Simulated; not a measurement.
# SiN₂H (doublet): PBE, r2SCAN, PBE0, B3LYP, wB97M-V, B2PLYP, RPA-PBE over vertical spin and charge gaps, cc-pVTZ, part 2 of 3

Gaussian basis; cc-pVTZ, all electrons in the functionals, frozen cores in the correlation of double hybrids and RPA.

### 14 B3LYP, charge 0, doublet

File in.yaml:

```yaml
crystal:
  periodic: [false, false, false]
  atoms:
    - {symbol: N, position_ang: [-0.000015, -0.250733, 1.000239]}
    - {symbol: Si, position_ang: [-0.000065, -0.038456, -0.558024]}
    - {symbol: N, position_ang: [0.000006, -0.137998, -2.188354]}
    - {symbol: H, position_ang: [0.000075, 0.427188, 1.746138]}
basis:
  gaussian: {orbitals: cc-pVTZ}
magnetization: {spin_polarized: true, initial_magnetization: 1}
hamiltonian: {xc: {name: B3LYP}}
```

Launch:

```bash
$ dft run in.yaml --threads 2 --pin off --events-out ev --progress --plain --max-ram 15360MiB --backend cuda --devices 0, --max-vram 18GiB
```

The log of the run, cut to the lines that bear on the results:

```text
Functional definition: B3LYP
  name "B3LYP"
  cite "Stephens, Devlin, Chabalowski & Frisch, J. Phys. Chem. 98, 11623 (1994) doi:10.1021/j100096a001"
  cite "Becke, Phys. Rev. A 38, 3098 (1988) doi:10.1103/PhysRevA.38.3098"
  cite "Lee, Yang & Parr, Phys. Rev. B 37, 785 (1988) doi:10.1103/PhysRevB.37.785"
  cite "Vosko, Wilk & Nusair, Can. J. Phys. 58, 1200 (1980) doi:10.1139/p80-159"
[...]
694 factors; their error is unknown
[...]
mean field -10871.69027409 eV, -399.5272484766 hartree, gradient 5.1e-6 eV, S^2 0.766333; 2 other end points of the search recorded, 0 dependent functions left out
reference -10871.69046711 eV, -399.5272555697 hartree; 15, 14 occupied and 93, 94 virtual orbitals, 694 factors
Total energy: -10871.69046711 eV, -399.5272555697 hartree
```

It took 2.3 s on 1 × H100 (card shared with other runs) with 2 threads of AMD EPYC 7R13, shared host; peak host memory 0.79 GiB.

From the report: ⟨S²⟩ of the determinant 0.766 (pure doublet: 0.75).

### 15 B3LYP, charge 0, quartet

Edit in.yaml of step 14 so:

```diff
@@ -9,3 +9,3 @@
   gaussian: {orbitals: cc-pVTZ}
-magnetization: {spin_polarized: true, initial_magnetization: 1}
+magnetization: {spin_polarized: true, initial_magnetization: 3}
 hamiltonian: {xc: {name: B3LYP}}
```

Same command.

The log of the run, cut to the lines that bear on the results:

```text
Functional definition: B3LYP
  name "B3LYP"
  cite "Stephens, Devlin, Chabalowski & Frisch, J. Phys. Chem. 98, 11623 (1994) doi:10.1021/j100096a001"
  cite "Becke, Phys. Rev. A 38, 3098 (1988) doi:10.1103/PhysRevA.38.3098"
  cite "Lee, Yang & Parr, Phys. Rev. B 37, 785 (1988) doi:10.1103/PhysRevB.37.785"
  cite "Vosko, Wilk & Nusair, Can. J. Phys. 58, 1200 (1980) doi:10.1139/p80-159"
[...]
694 factors; their error is unknown
[...]
mean field -10868.96348320 eV, -399.4270407597 hartree, gradient 2.9e-5 eV, S^2 3.779745; 6 other end points of the search recorded, 0 dependent functions left out
reference -10868.96367604 eV, -399.4270478463 hartree; 16, 13 occupied and 92, 95 virtual orbitals, 694 factors
Total energy: -10868.96367604 eV, -399.4270478463 hartree
```

Run time: 1.6 s. Hardware: 1 × H100 (card shared with other runs) with 2 threads of AMD EPYC 7R13, shared host; peak host memory 0.79 GiB.

From the report: ⟨S²⟩ of the determinant 3.780 (pure quartet: 3.75).

From charge 0, doublet: +263.1 kJ/mol.

### 16 B3LYP, charge 1, singlet

Edit in.yaml of step 15 so:

```diff
@@ -9,3 +9,4 @@
   gaussian: {orbitals: cc-pVTZ}
-magnetization: {spin_polarized: true, initial_magnetization: 3}
+total_charge: 1
+magnetization: {spin_polarized: true, initial_magnetization: 0}
 hamiltonian: {xc: {name: B3LYP}}
```

Launch:

```bash
$ dft run in.yaml --threads 1 --pin off --events-out ev --progress --plain --max-ram 2560MiB --backend cpu
```

The log of the run, cut to the lines that bear on the results:

```text
Functional definition: B3LYP
  name "B3LYP"
  cite "Stephens, Devlin, Chabalowski & Frisch, J. Phys. Chem. 98, 11623 (1994) doi:10.1021/j100096a001"
  cite "Becke, Phys. Rev. A 38, 3098 (1988) doi:10.1103/PhysRevA.38.3098"
  cite "Lee, Yang & Parr, Phys. Rev. B 37, 785 (1988) doi:10.1103/PhysRevB.37.785"
  cite "Vosko, Wilk & Nusair, Can. J. Phys. 58, 1200 (1980) doi:10.1139/p80-159"
[...]
694 factors; their error is unknown
[...]
mean field -10861.33499699 eV, -399.1466990623 hartree, gradient 4.0e-6 eV, S^2 1.036240; 11 other end points of the search recorded, 0 dependent functions left out
reference -10861.33517396 eV, -399.1467055656 hartree; 14, 14 occupied and 94, 94 virtual orbitals, 694 factors
Total energy: -10861.33517396 eV, -399.1467055656 hartree
```

Wall time 18 s (1 thread of AMD EPYC 7R13, shared host); peak memory 0.28 GiB.

From the report: ⟨S²⟩ of the determinant 1.036 (pure singlet: 0.00). The determinant is far from a pure spin state, so its energy mixes those of several spin states (harmless only where they are near-degenerate, as at dissociation).

From charge 0, doublet: +999.1 kJ/mol.

### 17 B3LYP, charge 1, triplet

Edit in.yaml of step 16 so:

```diff
@@ -10,3 +10,3 @@
 total_charge: 1
-magnetization: {spin_polarized: true, initial_magnetization: 0}
+magnetization: {spin_polarized: true, initial_magnetization: 2}
 hamiltonian: {xc: {name: B3LYP}}
```

Launch:

```bash
$ dft run in.yaml --threads 2 --pin off --events-out ev --progress --plain --max-ram 15360MiB --backend cuda --devices 0, --max-vram 18GiB
```

The log of the run, cut to the lines that bear on the results:

```text
Functional definition: B3LYP
  name "B3LYP"
  cite "Stephens, Devlin, Chabalowski & Frisch, J. Phys. Chem. 98, 11623 (1994) doi:10.1021/j100096a001"
  cite "Becke, Phys. Rev. A 38, 3098 (1988) doi:10.1103/PhysRevA.38.3098"
  cite "Lee, Yang & Parr, Phys. Rev. B 37, 785 (1988) doi:10.1103/PhysRevB.37.785"
  cite "Vosko, Wilk & Nusair, Can. J. Phys. 58, 1200 (1980) doi:10.1139/p80-159"
[...]
694 factors; their error is unknown
[...]
mean field -10861.70694851 eV, -399.1603680284 hartree, gradient 2.1e-5 eV, S^2 2.066800; 4 other end points of the search recorded, 0 dependent functions left out
reference -10861.70712531 eV, -399.1603745255 hartree; 15, 13 occupied and 93, 95 virtual orbitals, 694 factors
Total energy: -10861.70712531 eV, -399.1603745255 hartree
```

It took 1.5 s on 1 × H100 (card shared with other runs) with 2 threads of AMD EPYC 7R13, shared host; peak host memory 0.8 GiB.

From the report: ⟨S²⟩ of the determinant 2.067 (pure triplet: 2.00).

From charge 0, doublet: +963.2 kJ/mol.

### 18 wB97M-V, charge 0, doublet

Edit in.yaml of step 17 so:

```diff
@@ -9,4 +9,4 @@
   gaussian: {orbitals: cc-pVTZ}
-total_charge: 1
-magnetization: {spin_polarized: true, initial_magnetization: 2}
-hamiltonian: {xc: {name: B3LYP}}
+magnetization: {spin_polarized: true, initial_magnetization: 1}
+hamiltonian: {xc: {name: wB97M-V}}
+output: {forces: true, orbitals: {seedname: orbitals}}
```

Same command.

The log of the run:

```text
Functional definition: wB97M-V
  name "wB97M-V"
  cite "Mardirossian & Head-Gordon, J. Chem. Phys. 144, 214110 (2016) doi:10.1063/1.4952647"
  cite "Becke, J. Chem. Phys. 107, 8554 (1997) doi:10.1063/1.475007"
  cite "Vydrov & Van Voorhis, J. Chem. Phys. 133, 244103 (2010) doi:10.1063/1.3521275"
  # Of w^i u^j: cxij and so on, Table III.
  parameter omega = 0.3/bohr
  parameter cx = 0.15
  parameter cx01 = 1.007
  parameter cx10 = 0.259
  parameter css00 = 0.443
  parameter css04 = -1.437
  parameter css10 = -4.535
  parameter css20 = -3.390
  parameter css43 = 4.278
  parameter cos00 = 1.000
  parameter cos10 = 1.358
  parameter cos20 = 2.924
  parameter cos21 = -8.812
  parameter cos60 = -1.390
  parameter cos61 = 9.142
  parameter b = 6.0
  parameter c = 0.01
  gx(w, u) = 1 - cx + cx01*u + cx10*w
  gss(w, u) = css00 + css04*u^4 + css10*w + css20*w^2 + css43*w^4*u^3
  gos(w, u) = cos00 + cos10*w + (cos20 + cos21*u)*w^2 + (cos60 + cos61*u)*w^6
  exchange = spin_sum(e_x_unif_sr(omega)*gx(b97_w, b97_u_x)) + cx*exact_x_sr(omega) + exact_x_lr(omega)
  correlation = spin_sum(e_c_pw_mod_same_spin*gss(b97_w, b97_u_same))
      + integral(e_c_pw_mod_opposite_spin*gos(b97_w_opposite, b97_u_opposite)) + vv10(b, c)
694 factors; their error is unknown
127 factors; integrals over basis functions are off by at most 1.2e-4 eV
mean field evaluation 1: about -10862.7186 eV, gradient 4.1e1 eV
mean field evaluation 2: about -10858.7670 eV, gradient 5.1e1 eV
mean field evaluation 4: about -10869.5954 eV, gradient 3.4e0 eV
mean field evaluation 8: about -10869.6541 eV, gradient 1.0e-1 eV
mean field evaluation 16: about -10869.6615 eV, gradient 2.2e-3 eV
mean field evaluation 32: about -10869.6023 eV, gradient 2.9e-1 eV
mean field -10869.66153162 eV, -399.4526935657 hartree, gradient 5.0e-7 eV, S^2 0.764319; 2 other end points of the search recorded, 0 dependent functions left out
the calculation of the forces begins
reference -10869.66156554 eV, -399.4526948125 hartree; 15, 14 occupied and 93, 94 virtual orbitals, 694 factors
Total energy: -10869.66156554 eV, -399.4526948125 hartree
Atom 0 at    -0.000015    -0.250733     1.000239 Å, force    -0.000044     0.048230     0.008791 eV/Å
Atom 1 at    -0.000065    -0.038456    -0.558024 Å, force     0.000173    -0.036192     0.148439 eV/Å
Atom 2 at     0.000006    -0.137998    -2.188354 Å, force    -0.000089     0.016190    -0.104034 eV/Å
Atom 3 at     0.000075     0.427188     1.746138 Å, force    -0.000040    -0.028228    -0.053197 eV/Å
Dipole moment:    -0.000029     0.297492     0.414847 e Å
```

Run time: 4.7 s. Hardware: 1 × H100 (card shared with other runs) with 2 threads of AMD EPYC 7R13, shared host; peak host memory 0.86 GiB.

From the report: ⟨S²⟩ of the determinant 0.764 (pure doublet: 0.75).

### 19 wB97M-V, charge 0, quartet

Edit in.yaml of step 18 so:

```diff
@@ -9,4 +9,4 @@
   gaussian: {orbitals: cc-pVTZ}
-magnetization: {spin_polarized: true, initial_magnetization: 1}
+magnetization: {spin_polarized: true, initial_magnetization: 3}
 hamiltonian: {xc: {name: wB97M-V}}
-output: {forces: true, orbitals: {seedname: orbitals}}
+output: {orbitals: {seedname: orbitals}}
```

The command is unchanged.

The log of the run, cut to the lines that bear on the results:

```text
Functional definition: wB97M-V
  name "wB97M-V"
  cite "Mardirossian & Head-Gordon, J. Chem. Phys. 144, 214110 (2016) doi:10.1063/1.4952647"
  cite "Becke, J. Chem. Phys. 107, 8554 (1997) doi:10.1063/1.475007"
  cite "Vydrov & Van Voorhis, J. Chem. Phys. 133, 244103 (2010) doi:10.1063/1.3521275"
  # Of w^i u^j: cxij and so on, Table III.
[...]
  gx(w, u) = 1 - cx + cx01*u + cx10*w
[...]
      + integral(e_c_pw_mod_opposite_spin*gos(b97_w_opposite, b97_u_opposite)) + vv10(b, c)
694 factors; their error is unknown
127 factors; integrals over basis functions are off by at most 1.2e-4 eV
[...]
mean field -10866.87605600 eV, -399.3503292250 hartree, gradient 3.3e-5 eV, S^2 3.778859; 6 other end points of the search recorded, 0 dependent functions left out
reference -10866.87608887 eV, -399.3503304328 hartree; 16, 13 occupied and 92, 95 virtual orbitals, 694 factors
Total energy: -10866.87608887 eV, -399.3503304328 hartree
```

It took 2.8 s on 1 × H100 (card shared with other runs) with 2 threads of AMD EPYC 7R13, shared host; peak host memory 0.86 GiB.

From the report: ⟨S²⟩ of the determinant 3.779 (pure quartet: 3.75).

From charge 0, doublet: +268.8 kJ/mol.

### 20 wB97M-V, charge 1, singlet

Edit in.yaml of step 19 so:

```diff
@@ -9,4 +9,5 @@
   gaussian: {orbitals: cc-pVTZ}
-magnetization: {spin_polarized: true, initial_magnetization: 3}
+total_charge: 1
+magnetization: {spin_polarized: true, initial_magnetization: 0}
 hamiltonian: {xc: {name: wB97M-V}}
-output: {orbitals: {seedname: orbitals}}
+output: {forces: true, orbitals: {seedname: orbitals}}
```

Launch:

```bash
$ dft run in.yaml --threads 1 --pin off --events-out ev --progress --plain --max-ram 2560MiB --backend cpu
```

The log of the run:

```text
Functional definition: wB97M-V
  name "wB97M-V"
  cite "Mardirossian & Head-Gordon, J. Chem. Phys. 144, 214110 (2016) doi:10.1063/1.4952647"
  cite "Becke, J. Chem. Phys. 107, 8554 (1997) doi:10.1063/1.475007"
  cite "Vydrov & Van Voorhis, J. Chem. Phys. 133, 244103 (2010) doi:10.1063/1.3521275"
  # Of w^i u^j: cxij and so on, Table III.
  parameter omega = 0.3/bohr
  parameter cx = 0.15
  parameter cx01 = 1.007
  parameter cx10 = 0.259
  parameter css00 = 0.443
  parameter css04 = -1.437
  parameter css10 = -4.535
  parameter css20 = -3.390
  parameter css43 = 4.278
  parameter cos00 = 1.000
  parameter cos10 = 1.358
  parameter cos20 = 2.924
  parameter cos21 = -8.812
  parameter cos60 = -1.390
  parameter cos61 = 9.142
  parameter b = 6.0
  parameter c = 0.01
  gx(w, u) = 1 - cx + cx01*u + cx10*w
  gss(w, u) = css00 + css04*u^4 + css10*w + css20*w^2 + css43*w^4*u^3
  gos(w, u) = cos00 + cos10*w + (cos20 + cos21*u)*w^2 + (cos60 + cos61*u)*w^6
  exchange = spin_sum(e_x_unif_sr(omega)*gx(b97_w, b97_u_x)) + cx*exact_x_sr(omega) + exact_x_lr(omega)
  correlation = spin_sum(e_c_pw_mod_same_spin*gss(b97_w, b97_u_same))
      + integral(e_c_pw_mod_opposite_spin*gos(b97_w_opposite, b97_u_opposite)) + vv10(b, c)
694 factors; their error is unknown
127 factors; integrals over basis functions are off by at most 1.2e-4 eV
mean field evaluation 1: about -10844.6397 eV, gradient 5.8e1 eV
mean field evaluation 2: about -10802.9330 eV, gradient 9.5e1 eV
mean field evaluation 4: about -10857.9486 eV, gradient 8.3e0 eV
mean field evaluation 8: about -10858.2899 eV, gradient 8.6e-2 eV
mean field evaluation 16: about -10858.2959 eV, gradient 2.0e-4 eV
mean field evaluation 32: about -10859.1161 eV, gradient 2.1e-1 eV
mean field evaluation 64: about -10858.8225 eV, gradient 5.1e-1 eV
mean field evaluation 96: about -10859.1108 eV, gradient 2.2e-1 eV
mean field evaluation 128: about -10859.0867 eV, gradient 1.5e-1 eV
mean field -10859.11695718 eV, -399.0651876025 hartree, gradient 9.8e-6 eV, S^2 1.049029; 12 other end points of the search recorded, 0 dependent functions left out
the calculation of the forces begins
reference -10859.11699035 eV, -399.0651888213 hartree; 14, 14 occupied and 94, 94 virtual orbitals, 694 factors
Total energy: -10859.11699035 eV, -399.0651888213 hartree
Atom 0 at    -0.000015    -0.250733     1.000239 Å, force     0.000019    -0.140148     0.746740 eV/Å
Atom 1 at    -0.000065    -0.038456    -0.558024 Å, force    -0.000044     0.182164     0.092944 eV/Å
Atom 2 at     0.000006    -0.137998    -2.188354 Å, force     0.000017    -0.150943    -1.465350 eV/Å
Atom 3 at     0.000075     0.427188     1.746138 Å, force     0.000008     0.108927     0.625666 eV/Å
Dipole moment:    -0.000012     0.306938     0.418487 e Å
```

Run time: 54 s. Hardware: 1 thread of AMD EPYC 7R13, shared host; peak memory 0.37 GiB.

From the report: ⟨S²⟩ of the determinant 1.049 (pure singlet: 0.00). The determinant is far from a pure spin state, so its energy mixes those of several spin states (harmless only where they are near-degenerate, as at dissociation).

From charge 0, doublet: +1017.4 kJ/mol.

### 21 wB97M-V, charge 1, triplet

Edit in.yaml of step 20 so:

```diff
@@ -10,4 +10,4 @@
 total_charge: 1
-magnetization: {spin_polarized: true, initial_magnetization: 0}
+magnetization: {spin_polarized: true, initial_magnetization: 2}
 hamiltonian: {xc: {name: wB97M-V}}
-output: {forces: true, orbitals: {seedname: orbitals}}
+output: {orbitals: {seedname: orbitals}}
```

Launch:

```bash
$ dft run in.yaml --threads 2 --pin off --events-out ev --progress --plain --max-ram 15360MiB --backend cuda --devices 0, --max-vram 18GiB
```

The log of the run, cut to the lines that bear on the results:

```text
Functional definition: wB97M-V
  name "wB97M-V"
  cite "Mardirossian & Head-Gordon, J. Chem. Phys. 144, 214110 (2016) doi:10.1063/1.4952647"
  cite "Becke, J. Chem. Phys. 107, 8554 (1997) doi:10.1063/1.475007"
  cite "Vydrov & Van Voorhis, J. Chem. Phys. 133, 244103 (2010) doi:10.1063/1.3521275"
  # Of w^i u^j: cxij and so on, Table III.
[...]
  gx(w, u) = 1 - cx + cx01*u + cx10*w
[...]
      + integral(e_c_pw_mod_opposite_spin*gos(b97_w_opposite, b97_u_opposite)) + vv10(b, c)
694 factors; their error is unknown
127 factors; integrals over basis functions are off by at most 1.2e-4 eV
[...]
mean field -10859.66954363 eV, -399.0854947801 hartree, gradient 3.9e-5 eV, S^2 2.062643; 4 other end points of the search recorded, 0 dependent functions left out
reference -10859.66957680 eV, -399.0854959990 hartree; 15, 13 occupied and 93, 95 virtual orbitals, 694 factors
Total energy: -10859.66957680 eV, -399.0854959990 hartree
```

Run time: 2.9 s. Hardware: 1 × H100 (card shared with other runs) with 2 threads of AMD EPYC 7R13, shared host; peak host memory 0.86 GiB.

From the report: ⟨S²⟩ of the determinant 2.063 (pure triplet: 2.00).

From charge 0, doublet: +964.1 kJ/mol.

### 22 B2PLYP, charge 0, doublet

Edit in.yaml of step 21 so:

```diff
@@ -9,5 +9,4 @@
   gaussian: {orbitals: cc-pVTZ}
-total_charge: 1
-magnetization: {spin_polarized: true, initial_magnetization: 2}
-hamiltonian: {xc: {name: wB97M-V}}
-output: {orbitals: {seedname: orbitals}}
+magnetization: {spin_polarized: true, initial_magnetization: 1}
+hamiltonian: {xc: {name: B2PLYP}}
+correlation: {electrons: outside_noble_gas}
```

Same command.

The log of the run, cut to the lines that bear on the results:

```text
Functional definition: B2PLYP
  name "B2PLYP"
  cite "Grimme, J. Chem. Phys. 124, 034108 (2006) doi:10.1063/1.2148954"
  cite "Becke, Phys. Rev. A 38, 3098 (1988) doi:10.1103/PhysRevA.38.3098"
  cite "Lee, Yang & Parr, Phys. Rev. B 37, 785 (1988) doi:10.1103/PhysRevB.37.785"
[...]
651 factors; integrals over basis functions are off by at most 1.7e-3 eV
[...]
mean field -10861.27232783 eV, -399.1443960128 hartree, gradient 7.9e-7 eV, S^2 0.774759; 2 other end points of the search recorded, 0 dependent functions left out
7 core orbitals not correlated: weight in the atoms' cores, before any rotation towards them, 1.000 or more for the frozen orbitals, at most 0.000 for the correlated occupied ones
reference -10861.27245002 eV, -399.1444005034 hartree; 8, 7 occupied and 93, 94 virtual orbitals, 651 factors
second order -16.72486127 eV of doubles, -0.00000000 eV of singles
Total energy: -10865.78816257 eV, -399.3103498785 hartree
```

Wall time 2.9 s (1 × H100 (card shared with other runs) with 2 threads of AMD EPYC 7R13, shared host); peak host memory 0.77 GiB.

From the report: ⟨S²⟩ of the determinant 0.775 (pure doublet: 0.75).

### 23 B2PLYP, charge 0, quartet

Edit in.yaml of step 22 so:

```diff
@@ -9,3 +9,3 @@
   gaussian: {orbitals: cc-pVTZ}
-magnetization: {spin_polarized: true, initial_magnetization: 1}
+magnetization: {spin_polarized: true, initial_magnetization: 3}
 hamiltonian: {xc: {name: B2PLYP}}
```

Launched as before.

The log of the run, cut to the lines that bear on the results:

```text
Functional definition: B2PLYP
  name "B2PLYP"
  cite "Grimme, J. Chem. Phys. 124, 034108 (2006) doi:10.1063/1.2148954"
  cite "Becke, Phys. Rev. A 38, 3098 (1988) doi:10.1103/PhysRevA.38.3098"
  cite "Lee, Yang & Parr, Phys. Rev. B 37, 785 (1988) doi:10.1103/PhysRevB.37.785"
[...]
651 factors; integrals over basis functions are off by at most 1.7e-3 eV
[...]
mean field -10858.79472170 eV, -399.0533456671 hartree, gradient 8.0e-6 eV, S^2 3.809831; 8 other end points of the search recorded, 0 dependent functions left out
7 core orbitals not correlated: weight in the atoms' cores, before any rotation towards them, 1.000 or more for the frozen orbitals, at most 0.000 for the correlated occupied ones
reference -10858.79484521 eV, -399.0533502061 hartree; 9, 6 occupied and 92, 95 virtual orbitals, 651 factors
second order -15.17967577 eV of doubles, -0.00000000 eV of singles
Total energy: -10862.89335767 eV, -399.2039677608 hartree
```

Run time: 2.5 s. Hardware: 1 × H100 (card shared with other runs) with 2 threads of AMD EPYC 7R13, shared host; peak host memory 0.77 GiB.

From the report: ⟨S²⟩ of the determinant 3.810 (pure quartet: 3.75).

From charge 0, doublet: +279.3 kJ/mol.

### 24 B2PLYP, charge 1, singlet

Edit in.yaml of step 23 so:

```diff
@@ -9,3 +9,4 @@
   gaussian: {orbitals: cc-pVTZ}
-magnetization: {spin_polarized: true, initial_magnetization: 3}
+total_charge: 1
+magnetization: {spin_polarized: true, initial_magnetization: 0}
 hamiltonian: {xc: {name: B2PLYP}}
```

Launch:

```bash
$ dft run in.yaml --threads 1 --pin off --events-out ev --progress --plain --max-ram 2560MiB --backend cpu
```

The log of the run, cut to the lines that bear on the results:

```text
Functional definition: B2PLYP
  name "B2PLYP"
  cite "Grimme, J. Chem. Phys. 124, 034108 (2006) doi:10.1063/1.2148954"
  cite "Becke, Phys. Rev. A 38, 3098 (1988) doi:10.1103/PhysRevA.38.3098"
  cite "Lee, Yang & Parr, Phys. Rev. B 37, 785 (1988) doi:10.1103/PhysRevB.37.785"
[...]
651 factors; integrals over basis functions are off by at most 1.7e-3 eV
[...]
mean field -10851.31267272 eV, -398.7783854384 hartree, gradient 5.7e-6 eV, S^2 1.127677; 14 other end points of the search recorded, 0 dependent functions left out
7 core orbitals not correlated: weight in the atoms' cores, before any rotation towards them, 1.000 or more for the frozen orbitals, at most 0.000 for the correlated occupied ones
reference -10851.31278564 eV, -398.7783895884 hartree; 7, 7 occupied and 94, 94 virtual orbitals, 651 factors
second order -14.80192866 eV of doubles, -0.00000000 eV of singles
Total energy: -10855.30930638 eV, -398.9252590166 hartree
```

Wall time 32 s (1 thread of AMD EPYC 7R13, shared host); peak memory 0.29 GiB.

From the report: ⟨S²⟩ of the determinant 1.128 (pure singlet: 0.00). The determinant is far from a pure spin state, so its energy mixes those of several spin states (harmless only where they are near-degenerate, as at dissociation).

From charge 0, doublet: +1011.1 kJ/mol.

(Continued in part 3 of 3.)
